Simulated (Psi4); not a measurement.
# CO2 (SMILES O=C=O): revPBE/cc-pVTZ

What is the vertical ionisation energy of CO2 at revPBE/cc-pVTZ? 

The results are computed with Psi4 1.11.

**Experimental background.**

NIST CCCBDB quotes, for the gas: vertical ionisation energy 13.78 eV.

How close the calculation comes is told below.

### Step 1. Starting point

The species is CO2 (3 atoms), meant as a singlet with charge 0. As SMILES, `O=C=O`. The coordinates come from a PBE0-D4/def2-TZVP relaxation.

Bond lengths: O1–C2 1.157 Å, C2–O3 1.157 Å. Angles: O1–C2–O3 180.0°.

### Step 2. Energy and gradient at revPBE/cc-pVTZ

Contents of co2.xyz:

```xyz
3
CO2
O      0.371620    -1.091900     0.088230
C      0.000120     0.000050     0.000070
O     -0.371750     1.091850    -0.088290
```

Contents of run.py:

```python
import psi4

psi4.set_memory(2200000000)
psi4.set_num_threads(1)
psi4.set_output_file('output.dat', False)

with open('co2.xyz') as f:
    atoms = ''.join(f.readlines()[2:])
molecule = psi4.geometry('0 1\n' + atoms + 'symmetry c1\nno_reorient\nno_com')

options = {'basis': 'cc-pVTZ', 'puream': True, 'e_convergence': 1e-09, 'd_convergence': 1e-08, 'scf_type': 'pk', 'dft_radial_points': 99, 'dft_spherical_points': 590}
psi4.set_options(options)

e_tot, wfn = psi4.gradient('revpbe', return_wfn=True)
psi4.oeprop(wfn, 'WIBERG_LOWDIN_INDICES', 'MULLIKEN_CHARGES', 'DIPOLE')
print('gradient / Eh bohr^-1')
print(e_tot.np.round(6))
print(f'energy = {wfn.energy():.10f} Eh')
```

Run with:

```console
$ python run.py
```

output.dat:

```text
[...]
  Running in c1 symmetry.
[...]
  Nuclear repulsion =   58.554711849314685
[...]
  Multiplicity = 1
[...]
  Nalpha       = 11
  Nbeta        = 11
[...]
    Number of basis functions: 90
[...]
   @RKS iter   1:  -188.45788027822857   -1.83533e-01   7.68934e-03 DIIS/ADIIS
[...]
   @RKS iter   9:  -188.61243119958314   -9.06653e-11   3.20449e-09 DIIS
[...]
    Orbital Energies [Eh]
    ---------------------
    Doubly Occupied:
       1A    -18.839381     2A    -18.839332     3A    -10.062404
       4A     -1.070582     5A     -1.033180     6A     -0.500182
       7A     -0.462599     8A     -0.462599     9A     -0.459270
      10A     -0.325963    11A     -0.325963
[...]
  @RKS Final Energy:  -188.61243119958314
   => Energetics <=
    Nuclear Repulsion Energy =             58.5547118493146854
    One-Electron Energy =                -373.3384030602779262
    Two-Electron Energy =                 148.6947419806351718
    DFT Exchange-Correlation Energy =     -22.5234819692550836
    Empirical Dispersion Energy =           0.0000000000000000
    VV10 Nonlocal Energy =                  0.0000000000000000
    Total Energy =                       -188.6124311995831420
[...]
  -Total Gradient:
     Atom            X                  Y                   Z
    ------   -----------------  -----------------  -----------------
       1       -0.012234480462     0.035875637531    -0.002911064434
       2        0.000034349309     0.000028777752     0.000019913714
       3        0.012200155464    -0.035904405660     0.002891163839
[...]
 Multipole Moments:
 ------------------------------------------------------------------------------------
     Multipole            Electronic (a.u.)      Nuclear  (a.u.)        Total (a.u.)
 ------------------------------------------------------------------------------------
 L = 1.  Multiply by 2.5417464519 to convert [e a0] to [Debye]
 Dipole X            :          0.0007608           -0.0006047            0.0001561
 Dipole Y            :          0.0002652           -0.0001890            0.0000762
 Dipole Z            :          0.0001989           -0.0001134            0.0000856
 Magnitude           :                                                    0.0001937
[...]
  Mulliken Charges: (a.u.)
   Center  Symbol    Alpha    Beta     Spin     Total
       1     O     4.07469  4.07469  0.00000 -0.14939
       2     C     2.85062  2.85062  0.00000  0.29876
       3     O     4.07469  4.07469  0.00000 -0.14938
   Total alpha = 11.00000, Total beta = 11.00000, Total charge = -0.00000
  Wiberg Bond Indices using Orthogonal Lowdin Orbitals:
[...]
```

The script printed:

```text
gradient / Eh bohr^-1
[[-1.2234e-02  3.5876e-02 -2.9110e-03]
 [ 3.4000e-05  2.9000e-05  2.0000e-05]
 [ 1.2200e-02 -3.5904e-02  2.8910e-03]]
energy = -188.6124311996 Eh
```

Run time: 28 s. Hardware: 1 thread of Intel Xeon at 2.50GHz (Skylake/Cascade Lake), shared host; peak memory 0.74 GiB.

### Step 3. The doublet cation at the same level

co2.xyz is that of step 2.

Contents of run_ase.py:

```python
import numpy as np
from ase.calculators.psi4 import Psi4
from ase.io import read

a = read('co2.xyz')
calc = Psi4(atoms=a, method='revpbe', basis='cc-pVTZ', memory='2200MB', num_threads=1, charge=1, multiplicity=2, label='co2', reference='uks')
calc.psi4.set_options({'puream': True, 'e_convergence': 1e-09, 'd_convergence': 1e-08, 'scf_type': 'pk', 'dft_radial_points': 99, 'dft_spherical_points': 590, 'maxiter': 100})
a.calc = calc

forces = a.get_forces()
print(f'energy: {a.get_potential_energy():.6f} eV')
print('forces / eV A^-1')
print(np.round(forces, 5))
```

Run with:

```console
$ python run_ase.py
```

co2.dat:

```text
[...]
  Running in c1 symmetry.
[...]
  Nuclear repulsion =   58.554711849314685
[...]
  Multiplicity = 2
[...]
  Nalpha       = 11
  Nbeta        = 10
[...]
    Number of basis functions: 90
[...]
   @UKS iter   1:  -188.08249805860510    1.91849e-01   3.65357e-03 DIIS/ADIIS
[...]
   @UKS iter  11:  -188.11553017660299   -5.68434e-12   5.65926e-09 DIIS
[...]
   @S^2 Observed:                7.618466400E-01
[...]
    Orbital Energies [Eh]
    ---------------------
    Alpha Occupied:
       1A    -19.266171     2A    -19.266125     3A    -10.440249
       4A     -1.467047     5A     -1.436690     6A     -0.870045
       7A     -0.856318     8A     -0.832247     9A     -0.826089
      10A     -0.744491    11A     -0.700828
    Alpha Virtual:
      12A     -0.373716    13A     -0.352961    14A     -0.290494
      15A     -0.037204    16A     -0.027874    17A     -0.021086
      18A     -0.004273    19A      0.205849    20A      0.220364
      21A      0.236673    22A      0.241018    23A      0.242250
      24A      0.249138    25A      0.420947    26A      0.437232
[...]
  @UKS Final Energy:  -188.11553017660299
   => Energetics <=
    Nuclear Repulsion Energy =             58.5547118493146854
    One-Electron Energy =                -364.8836400170680463
    Two-Electron Energy =                 140.3370201468237042
    DFT Exchange-Correlation Energy =     -22.1236221556733277
    Empirical Dispersion Energy =           0.0000000000000000
    VV10 Nonlocal Energy =                  0.0000000000000000
    Total Energy =                       -188.1155301766029879
[...]
 Multipole Moments:
 ------------------------------------------------------------------------------------
     Multipole            Electronic (a.u.)      Nuclear  (a.u.)        Total (a.u.)
 ------------------------------------------------------------------------------------
 L = 1.  Multiply by 2.5417464519 to convert [e a0] to [Debye]
 Dipole X            :          0.0002209           -0.0000005            0.0002204
 Dipole Y            :          0.0000803           -0.0000002            0.0000802
 Dipole Z            :          0.0001186           -0.0000003            0.0001183
 Magnitude           :                                                    0.0002627
[...]
  -Total Gradient:
     Atom            X                  Y                   Z
    ------   -----------------  -----------------  -----------------
       1       -0.019329897606     0.056770194755    -0.004591329725
       2        0.000005595002     0.000011617541     0.000003871939
       3        0.019324322448    -0.056781804364     0.004587468502
[...]
```

On the terminal:

```text
energy: -5118.884309 eV
forces / eV A^-1
[[ 9.93980e-01 -2.91924e+00  2.36100e-01]
 [-2.90000e-04 -6.00000e-04 -2.00000e-04]
 [-9.93700e-01  2.91984e+00 -2.35900e-01]]
```

Wall time 40 s (1 thread of Intel Xeon at 2.50GHz (Skylake/Cascade Lake), shared host); peak memory 0.76 GiB.

### Step 4. Outcome

Level: revPBE/cc-pVTZ.

| quantity | value |
| --- | --- |
| singlet CO2: total energy | -188.61243 Eh |
| singlet CO2: dipole moment | 0.00 D |
| singlet CO2: HOMO energy | -8.87 eV |
| singlet CO2: LUMO energy | 0.07 eV |
| singlet CO2: HOMO–LUMO gap | 8.94 eV |
| singlet CO2: largest force on an atom | 1.956 eV/Å |
| doublet cation: total energy | -188.11553 Eh |
| doublet cation: HOMO energy (highest over α and β) | -18.66 eV |
| doublet cation: LUMO energy (lowest over α and β) | -18.17 eV |
| doublet cation: ⟨S²⟩ | 0.762 |
| doublet cation: largest force on an atom | 3.093 eV/Å |
| vertical ionisation energy (to the doublet cation) | 13.521 eV |

**Reading.** Removing an electron at fixed nuclei costs 13.52 eV (312 kcal/mol). The largest force (singlet CO2) is 1.96 eV/Å: the shape isn't a stationary point for this species at this level. The negative HOMO energy of the first species, 8.87 eV, lies 4.65 eV below that difference. The measured vertical value is 13.78 eV (NIST CCCBDB): this level is 0.26 eV (1.9 %) too low. Mulliken charges (singlet CO2) run from -0.15 on O1 to +0.30 on C2.
